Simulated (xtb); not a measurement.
xtb input (GFN2-xTB):

```bash
xtb mol.xyz --gfn 2 --ohess tight --chrg -1 --uhf 1
```
mol.xyz:
```
6

C     -0.46743659     0.01428013     0.00978883
C      0.96418813     0.02255712     0.02187770
N      2.08237090     0.00703115     0.01094108
H     -0.86705642    -0.76364054    -0.73290075
H     -0.89365251    -0.17022599     0.98944696
H     -0.84995011     0.98680505    -0.34960871
```

Output:

```
-----------------------------------------------------------
     |                   =====================                   |
     |                           x T B                           |
     |                   =====================                   |
     |                         S. Grimme                         |
     |          Mulliken Center for Theoretical Chemistry        |
     |                    University of Bonn                     |
      -----------------------------------------------------------

   xtb is free software: you can redistribute it and/or modify it under
   the terms of the GNU Lesser General Public License as published by
   the Free Software Foundation, either version 3 of the License, or
   (at your option) any later version.

   xtb is distributed in the hope that it will be useful,
   but WITHOUT ANY WARRANTY; without even the implied warranty of
   MERCHANTABILITY or FITNESS FOR A PARTICULAR PURPOSE.  See the
   GNU Lesser General Public License for more details.

   Cite this work as:
   * C. Bannwarth, E. Caldeweyher, S. Ehlert, A. Hansen, P. Pracht,
     J. Seibert, S. Spicher, S. Grimme, WIREs Comput. Mol. Sci., 2020, 11,
     e01493. DOI: 10.1002/wcms.1493

   for GFN2-xTB:
   * C. Bannwarth, S. Ehlert and S. Grimme., J. Chem. Theory Comput., 2019,
     15, 1652-1671. DOI: 10.1021/acs.jctc.8b01176
   for GFN1-xTB:
   * S. Grimme, C. Bannwarth, P. Shushkov, J. Chem. Theory Comput., 2017,
     13, 1989-2009. DOI: 10.1021/acs.jctc.7b00118
   for GFN0-xTB:
   * P. Pracht, E. Caldeweyher, S. Ehlert, S. Grimme, ChemRxiv, 2019, preprint.
     DOI: 10.26434/chemrxiv.8326202.v1
   for GFN-FF:
   * S. Spicher and S. Grimme, Angew. Chem. Int. Ed., 2020, 59, 15665-15673.
     DOI: 10.1002/anie.202004239

   for ALPB and GBSA implicit solvation:
   * S. Ehlert, M. Stahn, S. Spicher, S. Grimme, J. Chem. Theory Comput.,
     2021, 17, 4250-4261. DOI: 10.1021/acs.jctc.1c00471

   for ddCOSMO and CPCM-X implicit solvation:
   * M. Stahn, S. Ehlert, S. Grimme, J. Phys. Chem. A,
     2023, XX, XXXX-XXXX. DOI: 10.1021/acs.jpca.3c04382

   for DFT-D4:
   * E. Caldeweyher, C. Bannwarth and S. Grimme, J. Chem. Phys., 2017,
     147, 034112. DOI: 10.1063/1.4993215
   * E. Caldeweyher, S. Ehlert, A. Hansen, H. Neugebauer, S. Spicher,
     C. Bannwarth and S. Grimme, J. Chem. Phys., 2019, 150, 154122.
     DOI: 10.1063/1.5090222
   * E. Caldeweyher, J.-M. Mewes, S. Ehlert and S. Grimme, Phys. Chem. Chem. Phys.
     2020, 22, 8499-8512. DOI: 10.1039/D0CP00502A

   for sTDA-xTB:
   * S. Grimme and C. Bannwarth, J. Chem. Phys., 2016, 145, 054103.
     DOI: 10.1063/1.4959605

   in the mass-spec context:
   * V. Asgeirsson, C. Bauer and S. Grimme, Chem. Sci., 2017, 8, 4879.
[...]
          |                Geometry Summary                 |
           -------------------------------------------------

      molecular mass/u    :       41.0519973
   center of mass at/Å    :        0.8771225       0.1085646       0.0913600
  moments of inertia/u·Å² :        0.5398804E+01   0.5382514E+02   0.5581342E+02
rotational constants/cm⁻¹ :        0.3122475E+01   0.3131926E+00   0.3020355E+00

 * 4 selected distances

     #   Z          #   Z                                           value/Å
     1   6 C        2   6 C                                       1.3561299 (max)
     2   6 C        3   7 N                                       1.1702785
     1   6 C        5   1 H                                       1.0751553 (min)
     1   6 C        6   1 H                                       1.0751753

 * 3 distinct bonds (by element types)

   Z      Z             #   av. dist./Å        max./Å        min./Å
   1 H    6 C           2     1.0751653     1.0751753     1.0751553
   6 C    6 C           1     1.3561299     1.3561299     1.3561299
   6 C    7 N           1     1.1702785     1.1702785     1.1702785

           -------------------------------------------------
          |               Frequency Printout                |
           -------------------------------------------------
 projected vibrational frequencies (cm⁻¹)
eigval :       -0.00    -0.00    -0.00    -0.00     0.00     0.00
eigval :      320.72   380.87   448.89   582.59   585.79   833.21
eigval :      951.48  1146.03  1402.00  2247.87  3093.64  3113.04
 reduced masses (amu)
   1:  8.69   2: 10.37   3: 11.39   4: 13.08   5:  9.72   6:  4.49   7:  3.86   8:  9.37
   9: 11.54  10:  2.85  11:  1.76  12:  1.03  13:  5.01  14:  9.84  15:  3.93  16: 12.66
  17:  1.45  18:  2.11
 IR intensities (km·mol⁻¹)
   1: 66.05   2: 10.79   3: 47.20   4:  2.19   5: 46.57   6:119.41   7:208.38   8: 24.33
   9:  0.34  10:180.10  11: 37.18  12:417.72  13:  4.00  14:  0.83  15:  0.24  16:527.07
  17: 38.42  18: 75.06
 Raman intensities (Ä⁴*amu⁻¹)
   1:  0.00   2:  0.00   3:  0.00   4:  0.00   5:  0.00   6:  0.00   7:  0.00   8:  0.00
   9:  0.00  10:  0.00  11:  0.00  12:  0.00  13:  0.00  14:  0.00  15:  0.00  16:  0.00
  17:  0.00  18:  0.00
 output can be read by thermo (or use thermo option).
 writing <g98.out> molden fake output.
 recommended (thermochemical) frequency scaling factor: 1.0
           -------------------------------------------------
Molecule has the following symmetry elements: (sigma)
It seems to be the Cs point group
Note: The following floating-point exceptions are signalling: IEEE_DENORMAL
normal termination of xtb
          |             Thermodynamic Functions             |
           -------------------------------------------------

cs  symmetry found (for desy threshold:  0.10E+00) used in thermo

          ...................................................
          :                      SETUP                      :
          :.................................................:
          :  # frequencies                          12      :
          :  # imaginary freq.                       0      :
          :  linear?                             false      :
          :  only rotor calc.                    false      :
          :  symmetry                               cs      :
          :  rotational number                       1      :
          :  scaling factor                  1.0000000      :
          :  rotor cutoff                   50.0000000 cm⁻¹ :
          :  imag. cutoff                  -20.0000000 cm⁻¹ :
          :.................................................:

    mode    ω/cm⁻¹     T·S(HO)/kcal·mol⁻¹    T·S(FR)/kcal·mol⁻¹   T·S(vib)
   ------------------------------------------------------------------------
   ------------------------------------------------------------------------

   temp. (K)  partition function   enthalpy   heat capacity  entropy
                                   cal/mol     cal/K/mol   cal/K/mol   J/K/mol
 298.15  VIB   2.00                  921.171      8.023      4.463
         ROT  0.973E+04              888.752      2.981     21.230
         INT  0.194E+05             1809.923     11.004     25.692
         TR   0.254E+27             1481.254      4.968     37.047
         TOT                        3291.1770    15.9717    62.7397   262.5028

       T/K    H(0)-H(T)+PV         H(T)/Eh          T*S/Eh         G(T)/Eh
   ------------------------------------------------------------------------
    298.15    0.524482E-02    0.396591E-01    0.298096E-01    0.984945E-02
   ------------------------------------------------------------------------

         :::::::::::::::::::::::::::::::::::::::::::::::::::::
         ::                  THERMODYNAMIC                  ::
         :::::::::::::::::::::::::::::::::::::::::::::::::::::
         :: total free energy          -8.772907494004 Eh   ::
         ::.................................................::
         :: total energy               -8.782756947580 Eh   ::
         :: zero point energy           0.034414269597 Eh   ::
         :: G(RRHO) w/o ZPVE           -0.024564816022 Eh   ::
         :: G(RRHO) contrib.            0.009849453576 Eh   ::
         :::::::::::::::::::::::::::::::::::::::::::::::::::::

optimized geometry written to: xtbopt.xyz

           -------------------------------------------------
          | TOTAL ENERGY               -8.782756947580 Eh   |
          | TOTAL ENTHALPY             -8.743097853627 Eh   |
          | TOTAL FREE ENERGY          -8.772907494004 Eh   |
          | GRADIENT NORM               0.000176067140 Eh/α |
          | HOMO-LUMO GAP               2.928996456443 eV   |
           -------------------------------------------------

------------------------------------------------------------------------
------------------------------------------------------------------------
 total:
 SCF:
 ANC optimizer:
 analytical hessian:
```

One C–H bond breaks during this GFN2-xTB optimisation: atom 4 moves away from the carbon and carries a charge of −0.57 e, so only two C–H bonds are listed. The energies, frequencies and thermochemistry are those of the resulting [H···CH₂CN]⁻ complex, not of an intact acetonitrile radical anion.
